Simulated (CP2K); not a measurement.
# PBE/DZVP-MOLOPT-SR-GTH (core potential) run of C5H6 (2-methyl-1-buten-3-yne)

What is the energy change on altering one bond length of C5H6 (2-methyl-1-buten-3-yne) at PBE/DZVP-MOLOPT-SR-GTH (core potential)? 

Program for the calculation: CP2K 2026.2.

1 further run of the same task is left out (set aside as unsound or not needed).

**Measured values to compare with.**

NIST CCCBDB quotes, for the gas: dipole moment 0.51 D.

The runs below are set against these values where they give the same quantity.

## 1. Starting point

C5H6 has 11 atoms, charge 0, and is taken as a singlet. As SMILES, `C#CC(=C)C`. Geometry: relaxed at PBE0-D4/def2-TZVP.

Bond lengths: C1–C2 1.203 Å, C2–C3 1.426 Å, C3–C4 1.335 Å, C3–C5 1.500 Å, C1–H6 1.064 Å, C4–H7 1.084 Å, C4–H8 1.082 Å, C5–H9 1.093 Å, C5–H10 1.093 Å, C5–H11 1.090 Å. Some angles: C1–C2–C3 177.6°, C2–C3–C4 120.8°, C2–C3–C5 116.1°, C4–C3–C5 123.1°, C2–C1–H6 179.2°, C3–C4–H7 120.7°, C3–C4–H8 121.4°, C3–C5–H9 110.6°, C3–C5–H10 110.6°, C3–C5–H11 110.8°.

## 2. A single-point energy at PBE/DZVP-MOLOPT-SR-GTH (core potential)

Input file gas.inp:

```
&GLOBAL
   PROJECT gas
   RUN_TYPE ENERGY
   PRINT_LEVEL MEDIUM
&END
&FORCE_EVAL
   METHOD QUICKSTEP
   &DFT
      BASIS_SET_FILE_NAME BASIS_MOLOPT
      POTENTIAL_FILE_NAME GTH_POTENTIALS
      ! Quickstep
      &QS
         METHOD GPW
         EPS_DEFAULT 1.0E-10
      &END
      &MGRID
         CUTOFF 400
         REL_CUTOFF 50
         NGRIDS 4
      &END
      ! isolated system
      &POISSON
         PERIODIC NONE
         POISSON_SOLVER MULTIPOLE
      &END
      ! self-consistent field
      &SCF
         SCF_GUESS ATOMIC
         EPS_SCF 1.0E-06
         MAX_SCF 30
         &OT
            MINIMIZER DIIS
            PRECONDITIONER FULL_ALL
         &END
         &OUTER_SCF
            EPS_SCF 1.0E-06
            MAX_SCF 5
         &END
      &END
      &XC
         &XC_FUNCTIONAL PBE
         &END
      &END
      ! extra output
      &PRINT
         &MOMENTS
            PERIODIC F
            REFERENCE COM
            MAX_MOMENT 1
         &END
         &MO_CUBES
            NLUMO 1
            NHOMO -1
            WRITE_CUBE F
         &END
         &HIRSHFELD OFF
         &END
      &END
   &END
   ! atoms, cell and kinds
   &SUBSYS
      ! vacuum box
      &CELL
         ABC 10.7 11.7 9.5
         PERIODIC NONE
      &END
      &COORD
         C     -1.345100     1.765600     1.023600
         C     -0.786700     0.836000     0.502900
         C     -0.073000    -0.237900    -0.105500
         C     -0.718400    -1.309500    -0.570900
         C      1.416500    -0.080200    -0.182900
         H     -1.852900     2.580700     1.482100
         H     -0.174900    -2.125300    -1.033200
         H     -1.795300    -1.393800    -0.500600
         H      1.842600     0.040200     0.816500
         H      1.678700     0.815000    -0.752400
         H      1.874100    -0.947800    -0.659100
      &END
      &TOPOLOGY
         &CENTER_COORDINATES
         &END
      &END
      &KIND C
         BASIS_SET DZVP-MOLOPT-SR-GTH-q4
         POTENTIAL GTH-PBE-q4
      &END
      &KIND H
         BASIS_SET DZVP-MOLOPT-SR-GTH-q1
         POTENTIAL GTH-PBE-q1
      &END
   &END
&END
```

The run is started by

```
$ OMP_NUM_THREADS=1 cp2k.psmp gas.inp > gas.out
```

Log:

```text
CP2K| version string:                                       CP2K version 2026.2
[...]
 GLOBAL| Method name                                                        CP2K
[...]
 GLOBAL| Run type                                                         ENERGY
[...]
 DFT| Spin restricted Kohn-Sham (RKS) calculation                            RKS
 DFT| Multiplicity                                                             1
[...]
 DFT| Charge                                                                   0
[...]
 FUNCTIONAL| PBE:
 QS| Method:                                                                 GPW
[...]
 QS| Density cutoff [a.u.]:                                                200.0
[...]
 QS| Relative density cutoff [a.u.]:                                        25.0
[...]
                             - Atoms:                                         11
[...]
                             - Spherical basis functions:                     95
[...]
 Number of electrons:                                                         26
[...]
     1 OT DIIS     0.15E+00    1.6     0.17701894       -29.3355900297 -2.93E+01
[...]
     3 OT DIIS     0.15E+00    1.6     0.00000080       -31.9091630693 -5.30E-10
  *** SCF run converged in     3 steps ***
[...]
  Overlap energy of the core charge distribution:               0.00001763992998
  Self energy of the core charge distribution:                -75.13788338704239
  Core Hamiltonian energy:                                     23.81295176784326
  Hartree energy:                                              30.20097171959753
  Exchange-correlation energy:                                -10.78522080960618
  Total energy:                                               -31.90916306927780
[...]
                     Mulliken Population Analysis
 #  Atom  Element  Kind  Atomic population                           Net charge
       1     C        1          4.016581                             -0.016581
       2     C        1          3.982998                              0.017002
       3     C        1          4.017388                             -0.017388
       4     C        1          4.109358                             -0.109358
       5     C        1          4.277691                             -0.277691
       6     H        2          0.976019                              0.023981
       7     H        2          0.945278                              0.054722
       8     H        2          0.940939                              0.059061
       9     H        2          0.908737                              0.091263
      10     H        2          0.908795                              0.091205
      11     H        2          0.916214                              0.083786
 # Total charge                             26.000000                  0.000000
[...]
  Dipole moment [Debye]
    X=  0.4688551E+00 Y= -0.1404196E+00 Z= -0.1201857E+00  Total=      0.5039716
[...]
 HOMO - LUMO gap [eV] :    4.308242
 ENERGY| Total FORCE_EVAL ( QS ) energy [hartree]            -31.909163069277803
[...]
```

Wall time 58 s (1 thread of Arm Neoverse V1, shared host); peak memory 0.93 GiB.

## 3. The distorted shape

Input file gas.inp:

```
&GLOBAL
  PROJECT gas
  RUN_TYPE ENERGY
  PRINT_LEVEL MEDIUM
&END GLOBAL
&FORCE_EVAL
  METHOD Quickstep
  &DFT
    BASIS_SET_FILE_NAME BASIS_MOLOPT
    POTENTIAL_FILE_NAME GTH_POTENTIALS
    &QS
      METHOD GPW
      EPS_DEFAULT 1.0E-10
    &END QS
    &MGRID
      CUTOFF 400
      REL_CUTOFF 50
      NGRIDS 4
    &END MGRID
    &POISSON
      PERIODIC NONE
      POISSON_SOLVER MULTIPOLE
    &END POISSON
    &SCF
      SCF_GUESS ATOMIC
      EPS_SCF 1.0E-06
      MAX_SCF 150
      ADDED_MOS 10
      &DIAGONALIZATION
        ALGORITHM STANDARD
      &END DIAGONALIZATION
      &MIXING
        METHOD PULAY_MIXING
        ALPHA 0.4
        NBUFFER 4
      &END MIXING
    &END SCF
    &XC
      &XC_FUNCTIONAL PBE
      &END XC_FUNCTIONAL
    &END XC
    &PRINT
      &MOMENTS
        PERIODIC F
        REFERENCE COM
        MAX_MOMENT 1
      &END MOMENTS
      &MO ON
        ENERGIES T
        OCCUPATION_NUMBERS T
        NDIGITS 6
        &EACH
          QS_SCF 0
        &END EACH
        ADD_LAST NUMERIC
      &END MO
      &HIRSHFELD OFF
      &END HIRSHFELD
    &END PRINT
  &END DFT
  &SUBSYS
    &CELL
      ABC 11.1 12.2 9.8
      PERIODIC NONE
    &END CELL
    &COORD
      C     -1.701933     2.302525     1.327786
      C     -1.143533     1.372925     0.807086
      C     -0.073000    -0.237900    -0.105500
      C     -0.718400    -1.309500    -0.570900
      C      1.416500    -0.080200    -0.182900
      H     -2.209733     3.117625     1.786286
      H     -0.174900    -2.125300    -1.033200
      H     -1.795300    -1.393800    -0.500600
      H      1.842600     0.040200     0.816500
      H      1.678700     0.815000    -0.752400
      H      1.874100    -0.947800    -0.659100
    &END COORD
    &TOPOLOGY
      &CENTER_COORDINATES
      &END CENTER_COORDINATES
    &END TOPOLOGY
    &KIND C
      BASIS_SET DZVP-MOLOPT-SR-GTH-q4
      POTENTIAL GTH-PBE-q4
    &END KIND
    &KIND H
      BASIS_SET DZVP-MOLOPT-SR-GTH-q1
      POTENTIAL GTH-PBE-q1
    &END KIND
  &END SUBSYS
&END FORCE_EVAL
```

The run is started by

```
$ OMP_NUM_THREADS=1 cp2k.psmp gas.inp > gas.out
```

Log, shortened:

```text
CP2K| version string:                                       CP2K version 2026.2
[...]
 GLOBAL| Method name                                                        CP2K
[...]
 GLOBAL| Run type                                                         ENERGY
[...]
 DFT| Spin restricted Kohn-Sham (RKS) calculation                            RKS
 DFT| Multiplicity                                                             1
[...]
 DFT| Charge                                                                   0
[...]
 FUNCTIONAL| PBE:
 QS| Method:                                                                 GPW
[...]
 QS| Density cutoff [a.u.]:                                                200.0
[...]
 QS| Relative density cutoff [a.u.]:                                        25.0
[...]
                             - Atoms:                                         11
[...]
                             - Spherical basis functions:                     95
[...]
 Number of electrons:                                                         26
[...]
     1 NoMix/Diag. 0.40E+00    1.6     0.91720180       -30.4717618569 -3.05E+01
[...]
    36 Pulay/Diag. 0.40E+00    1.9     0.00000073       -31.7946702670 -7.10E-07
  *** SCF run converged in    36 steps ***
[...]
  Overlap energy of the core charge distribution:               0.00001753209606
  Self energy of the core charge distribution:                -75.13788338704239
  Core Hamiltonian energy:                                     23.32172929215101
  Hartree energy:                                              30.62884086126680
  Exchange-correlation energy:                                -10.60737456548539
  Total energy:                                               -31.79467026701392
[...]
                     Mulliken Population Analysis
 #  Atom  Element  Kind  Atomic population                           Net charge
       1     C        1          4.050988                             -0.050988
       2     C        1          4.074777                             -0.074777
       3     C        1          3.923531                              0.076469
       4     C        1          4.098109                             -0.098109
[...]
  Dipole moment [Debye]
    X=  0.1317610E+01 Y= -0.1299035E+01 Z= -0.7868571E+00  Total=      2.0106540
 ENERGY| Total FORCE_EVAL ( QS ) energy [hartree]            -31.794670267013924
[...]
```

It took 69 s on 1 thread of Arm Neoverse V1, shared host; peak memory 1.3 GiB.

## 4. Summary of results

At PBE/DZVP-MOLOPT-SR-GTH (core potential):

| quantity | value |
| --- | --- |
| first shape: total energy | -31.90916 Eh |
| first shape: dipole moment | 0.50 D |
| first shape: HOMO energy | -5.80 eV |
| first shape: LUMO energy | -1.49 eV |
| first shape: HOMO–LUMO gap | 4.31 eV |
| distorted shape: total energy | -31.79467 Eh |
| distorted shape: dipole moment | 2.01 D |
| distorted shape: HOMO energy | -6.18 eV |
| distorted shape: LUMO energy | -2.19 eV |
| distorted shape: HOMO–LUMO gap | 3.99 eV |
| energy change with the C2–C3 bond stretched from 1.426 to 2.139 Å | 3.116 eV |

What this shows: With the C2–C3 bond stretched from 1.426 to 2.139 Å the energy rises by 3.12 eV (72 kcal/mol). The first shape isn't relaxed at this level, so the change isn't measured from a minimum. A restricted reference can't describe the breaking bond well at this length. Experiment gives 0.51 D for the dipole moment (NIST CCCBDB), so the computed value is within 0.01 D.
